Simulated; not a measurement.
# One shape, several levels: triplet H2O

We compute a comparison of 6 runs (UHF/STO-3G, U-r2SCAN/aug-cc-pVTZ, U-r2SCAN0/aug-cc-pVTZ, UB3LYP/aug-cc-pVTZ, UPBE-QIDH/aug-cc-pVTZ, UMP2/aug-cc-pVTZ) of triplet H2O. 

The calculation is run with an electronic-structure code.

24 further runs of the same task are left out: 24 set aside as unsound or not needed.

**What is known from experiment.**

The water molecule has been measured as vapour, isolated in solid neon, and enclosed singly in $\mathrm{C_{60}}$, where the cage alters its properties.

Infrared absorption of solid $\mathrm{H_2O@C_{60}}$ at 5 K puts the bending fundamental $\nu_2$ at $1569.2\ \mathrm{cm^{-1}}$ for ortho and $1571.0\ \mathrm{cm^{-1}}$ for para water, and the symmetric stretch $\nu_1$ at $3573.2$ and $3573.7\ \mathrm{cm^{-1}}$ respectively [2]. The antisymmetric stretch $\nu_3$, an average of two rovibrational lines, is $3659.6\ \mathrm{cm^{-1}}$ [2]. Combination bands lie at $5205.2$ ($\nu_2+\nu_3$), $6716.6$ ($2\nu_2+\nu_3$, 10 K) and $7065.8\ \mathrm{cm^{-1}}$ ($\nu_1+\nu_3$) [2]. The overtones $2\nu_2$, $3105.5\ \mathrm{cm^{-1}}$ at 10 K, and $2\nu_1$, $7027.0\ \mathrm{cm^{-1}}$, are estimates from para lines less their rotational energy [2]. Relative to free water, the cage lowers the bend and its overtone by 1.6% and the other frequencies by about 2.4% [2]. In solid neon at 6.5 K, a water band in the bending region appears at $1595.9\ \mathrm{cm^{-1}}$ [3]. Anharmonicity places the fundamentals of free water below its harmonic wavenumbers, by roughly $180\ \mathrm{cm^{-1}}$ for the stretches and $50\ \mathrm{cm^{-1}}$ for the bend, and the cage shift is additional.

The caged molecule also absorbs at $110\ \mathrm{cm^{-1}}$ through quantised motion of its centre of mass [2]. Fitted ground-state rotational constants, which absorb translation–rotation coupling, are $A=24.15\pm0.17$, $B=15.3\pm0.8$ and $C=8.48\pm0.07\ \mathrm{cm^{-1}}$ [2]. The dipole moment is $0.50\pm0.05$ D from infrared intensities, against $0.51\pm0.05$ D from earlier dielectric measurements [2]. Both are about a quarter of the free-molecule value, a reduction ascribed to the opposing dipole induced in the cage [2].

For $\mathrm{H_2{}^{17}O}$ vapour at 0.1–0.3 Pa, Lamb-dip spectroscopy gives $216698971.73\pm0.02$ MHz for the $1_{11}\leftarrow0_{00}$ line of the $(200)\leftarrow(000)$ overtone, with hyperfine structure removed [4]. This is a single rovibrational line, not the band origin. The $^{17}\mathrm{O}$ quadrupole coupling constants in the excited (200) state are $\chi_{aa}=-8.86\pm0.09$ and $\chi_{bb}=-1.86\pm0.14$ MHz, with $3\sigma$ uncertainties [4].

Electron impact gives an appearance energy of $12.6\pm0.5$ eV for $\mathrm{H_2O^+}$, measured on residual water from a copper carboxylate sample [5]. Emission from excited $\mathrm{H_2O^+}$ in high bending levels begins at $15.8\pm0.3$ eV, compared with an earlier $15.0\pm0.5$ eV [1]; these are not lowest ionisation energies.

Dissociation to $\mathrm{OH}(A\,^2\Sigma^+)$ has an emission threshold of $9.4\pm0.3$ eV, just above the thermochemical minimum, while an earlier measurement gave $9.0\pm0.3$ eV [1]. The two agree within their uncertainties. Balmer-$\alpha$ emission from the hydrogen fragment starts at $17.74\pm0.3$ eV, and emission from $\mathrm{OH^+}(A\,^3\Pi)$ at about $23.0\pm0.3$ eV [1]. The latter exceeds its thermochemical minimum by more than 1 eV, so it is better read as an onset of detectable emission than as a reaction energy.

Sources

[1] "Diagnostics of collisions between electrons and water molecules in near-ultraviolet and visible wavelengths" (2019, arXiv:1909.08878)
[2] "Infrared spectroscopy of endohedral water in C$_{60}$" (2021, arXiv:2102.06389)
[3] "Separate silicate and carbonaceous solids formed from mixed atomic and molecular species diffusing in neon ice" (2020, arXiv:2002.10728)
[4] "Hyperfine-Resolved Near-Infrared Spectra of H217O" (2021, doi:10.1021/acs.jpca.1c05681)
[5] "Electron interaction with copper(II) carboxylate compounds" (2018, doi:10.3762/bjnano.9.38)

This is context; the session makes no direct comparison.

## (1) The system as given

H2O: 3 atoms, total charge 0, spin state triplet. As SMILES of the parent species, `O`. The shape is that of a PBE0-D4/def2-TZVP optimisation. That shape belongs to the parent species and isn't relaxed for this state.

Bond lengths: O1–H2 0.960 Å, O1–H3 0.960 Å. Angles: H2–O1–H3 105.1°.

## (2) A single-point energy at UHF/STO-3G (run 1)

input.yaml

```yaml
crystal:
  periodic: [false, false, false]
  atoms:
    - {symbol: O, position_ang: [-0.302700, 0.200200, -0.140600]}
    - {symbol: H, position_ang: [0.466500, 0.548400, 0.315300]}
    - {symbol: H, position_ang: [-0.163800, -0.748600, -0.174700]}
basis:
  gaussian: {orbitals: STO-3G}
magnetization: {spin_polarized: true, initial_magnetization: 2}
hamiltonian: {xc: hf}
accuracy: high
output: {orbitals: {seedname: orbitals}}
```

On the command line:

```console
$ dft run input.yaml --threads 1 --pin off --max-ram 3480MiB --events-out events.jsonl --progress --plain --runs-dir runs
```

The log of the run:

```text
Warning: RAYON_NUM_THREADS=1 ignored (pool sized by the plan → 1); use --threads N
Functional definition: HF
  name "HF"
  exchange = exact_x
  correlation = 0
92 factors; integrals over basis functions are off by at most 3.2e-8 eV
mean field evaluation 1: about -2029.1837 eV, gradient 3.6e0 eV
mean field evaluation 2: about -2029.3125 eV, gradient 3.6e0 eV
mean field evaluation 4: about -2029.5211 eV, gradient 3.6e-1 eV
mean field evaluation 8: about -2029.5227 eV, gradient 5.1e-7 eV
mean field -2029.52269590 eV, -74.5835834146 hartree, gradient 3.6e-8 eV, S^2 2.005442; 0 other end points of the search recorded, 0 dependent functions left out
reference -2029.52269590 eV, -74.5835834146 hartree; 6, 4 occupied and 1, 3 virtual orbitals, 92 factors
Total energy: -2029.52269590 eV, -74.5835834146 hartree
```

Run time: 0.04 s. Hardware: 1 thread of Arm Neoverse V2, shared host.

## (3) A single-point energy at U-r2SCAN/aug-cc-pVTZ (run 2)

molecule.yaml

```yaml
crystal:
  periodic: [false, false, false]
  atoms:
    - symbol: O
      position_ang: [-0.302700, 0.200200, -0.140600]
    - symbol: H
      position_ang: [0.466500, 0.548400, 0.315300]
    - symbol: H
      position_ang: [-0.163800, -0.748600, -0.174700]
basis:
  gaussian:
    orbitals: aug-cc-pVTZ
magnetization:
  spin_polarized: true
  initial_magnetization: 2
hamiltonian:
  xc: {name: r2SCAN}
accuracy: high
output: {orbitals: {seedname: orbitals}}
```

On the command line:

```console
$ dft run molecule.yaml --threads 1 --pin off --max-ram 3480MiB --events-out events.jsonl --progress --plain --runs-dir runs
```

The log of the run:

```text
Warning: RAYON_NUM_THREADS=1 ignored (pool sized by the plan → 1); use --threads N
Functional definition: r2SCAN
  name "r2SCAN"
  parameter k0 = 0.174
  parameter k1 = 0.065
  parameter a1 = 4.9479
  exchange = r2scan_x(k0 = k0, k1 = k1, a1 = a1)
  correlation = r2scan_c
1351 factors; integrals over basis functions are off by at most 2.9e-9 eV
mean field evaluation 1: about -2071.7243 eV, gradient 1.6e1 eV
mean field evaluation 2: about -2071.4743 eV, gradient 1.9e1 eV
mean field evaluation 4: about -2072.5963 eV, gradient 4.2e-1 eV
mean field evaluation 8: about -2072.5962 eV, gradient 4.1e-3 eV
mean field evaluation 16: about -2072.5962 eV, gradient 3.6e-6 eV
mean field -2072.59617145 eV, -76.1665044448 hartree, gradient 5.8e-8 eV, S^2 2.003420; 0 other end points of the search recorded, 0 dependent functions left out
reference -2072.59619286 eV, -76.1665052316 hartree; 6, 4 occupied and 86, 88 virtual orbitals, 1351 factors
Total energy: -2072.59619286 eV, -76.1665052316 hartree
```

Wall time 4.2 s (1 thread of Arm Neoverse V2, shared host); peak memory 0.22 GiB.

Runs 3 to 5 aren't shown in full; the table further down has their settings and results.

## (4) A single-point energy at UMP2/aug-cc-pVTZ (run 6)

molecule.yaml

```yaml
crystal:
  periodic: [false, false, false]
  atoms:
    - {symbol: O, position_ang: [-0.302700, 0.200200, -0.140600]}
    - {symbol: H, position_ang: [0.466500, 0.548400, 0.315300]}
    - {symbol: H, position_ang: [-0.163800, -0.748600, -0.174700]}
basis:
  gaussian: {orbitals: aug-cc-pVTZ}
magnetization: {spin_polarized: true, initial_magnetization: 2}
correlation: {method: mp2, frozen_orbitals: {H: 0, O: 1}}
accuracy: high
```

On the command line:

```console
$ dft run molecule.yaml --threads 1 --pin off --max-ram 3480MiB --events-out events.jsonl --progress --plain --runs-dir runs
```

The log of the run:

```text
Warning: RAYON_NUM_THREADS=1 ignored (pool sized by the plan → 1); use --threads N
[... 4 set-up lines as earlier in the session ...]
1351 factors; integrals over basis functions are off by at most 2.9e-9 eV
mean field evaluation 1: about -2063.0465 eV, gradient 1.1e1 eV
mean field evaluation 2: about -2063.0469 eV, gradient 1.1e1 eV
mean field evaluation 4: about -2063.7413 eV, gradient 9.8e-1 eV
mean field evaluation 8: about -2063.7534 eV, gradient 7.9e-4 eV
mean field evaluation 16: about -2063.7451 eV, gradient 3.7e-1 eV
mean field -2063.75338482 eV, -75.8415380299 hartree, gradient 1.7e-8 eV, S^2 2.006370; 2 other end points of the search recorded, 0 dependent functions left out
1 core orbitals not correlated: weight in the atoms' cores, before any rotation towards them, 1.000 or more for the frozen orbitals, at most 0.000 for the correlated occupied ones
reference -2063.75338482 eV, -75.8415380299 hartree; 5, 3 occupied and 86, 88 virtual orbitals, 1351 factors
second order -5.78000392 eV of doubles, -0.00000000 eV of singles
Total energy: -2069.53338874 eV, -76.0539492560 hartree
```

Run time: 1.2 s. Hardware: 1 thread of Arm Neoverse V2, shared host; peak memory 0.15 GiB.

## (5) All runs side by side

```tsv
run	level	frozen core orbitals	energy (Eh)	⟨S²⟩	wall time
1	UHF/STO-3G	–	-74.583583	2.005	0.04 s
2	U-r2SCAN/aug-cc-pVTZ	–	-76.166505	2.003	4.2 s
3	U-r2SCAN0/aug-cc-pVTZ	–	-76.157710	2.004	4.2 s
4	UB3LYP/aug-cc-pVTZ	–	-76.206522	2.002	2.6 s
5	UPBE-QIDH/aug-cc-pVTZ	1	-76.110302	2.004	3.3 s
6	UMP2/aug-cc-pVTZ	1	-76.053949	2.006	1.2 s
```

## (6) Summary of results

| quantity | value |
| --- | --- |
| run 6: total energy | -76.05395 Eh |
| run 6: correlation energy (1 core orbital frozen) | -212.4 mEh |
| run 6: ⟨S²⟩ of the reference determinant | 2.006 |

**Reading.** Totals of different functionals can't be ranked against each other. In run 1 the basis is minimal, so the values are rough. All runs together took 16 s, the longest 4.2 s.
